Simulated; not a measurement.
Ca (fcc (Cu type), space group No. 225) is relaxed with plane-wave PAW LDA. What lattice parameters of the conventional cell result?

a = 5.337 Å.

Measured, for comparison: a (Å) 5.553 [static lattice; 0 K; as given in Gábor I. Csonka, John P. Perdew, Adrienn Ruzsinszky et al., Physical Review B (2009), arXiv:0903.4037] against 5.337. The calculation is for a static lattice.

Space group Fm-3m (fcc (Cu type)). The LDA relaxation kept the symmetry of its start.

Potentials: the later of the program's two PAW sets.
